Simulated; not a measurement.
According to DFT-PBE+D3(BJ) with PAW potentials, HfS₂ in the CdI2 type structure (P-3m1) relaxes to a = 3.606 Å, c = 5.768 Å. Hf has 6 nearest neighbours from 2.54 Å (octahedral); S has 3 nearest neighbours from 2.54 Å (trigonal pyramidal). Its formation energy from the elements is -1.61 eV/atom, with no fitted shifts.

The Kohn–Sham gap is 0.85 eV (indirect). HSE06 on the same cell gives 1.65 eV. Gap from PBE+D3(BJ) with spin–orbit coupling: 0.83 eV. Electrons at the band edge weigh 0.25, 0.94, 2.8 mₑ (principal values).

The bulk modulus is 31.0 GPa. The relaxed-ion elastic constants in GPa are C11 = 144, C12 = 26.1, C13 = 8.0, C14 = -3.5, C33 = 43.1, C44 = 12.0. The elastic constants imply a Debye temperature near 252 K. Perturbation theory gives ε∞ = 10.7 (xx = yy), 5.79 (zz). Letting the ions move raises it to ε0 = 42.5 (xx = yy), 6.48 (zz). Born charges are Hf +5.13, S -2.57 e. The phonon dispersion is stable (no imaginary branch). Without the LO–TO term the highest mode at Γ lies at 331 cm⁻¹. Bader charges are Hf +2.12, S -1.06 e.

Measured, for comparison: gap (eV) 1.80 [fundamental, indirect; temperature not stated; as given in Miłosz Rybak, Tomasz Woźniak, Magdalena Birowska et al., Nanomaterials (2022), arXiv:2210.12074] against 0.85 (0.83 with spin–orbit coupling); HSE06 1.65; a (Å) 3.635 [temperature not stated; as given in Torbjörn Björkman, The Journal of Chemical Physics (2014), arXiv:1406.2436] against 3.606; c (Å) 5.830 [temperature not stated; as given in Torbjörn Björkman, The Journal of Chemical Physics (2014), arXiv:1406.2436] against 5.768. The calculation is for a static lattice.

The PBE+D3(BJ) relaxation kept the symmetry of its start. The run is not spin-polarised. The references are the lowest solids computed at this level, not always the standard phases. Scalar-relativistic: spin–orbit coupling is off unless named, which matters more the heavier the elements.

Potentials: the later of the program's two PAW sets.
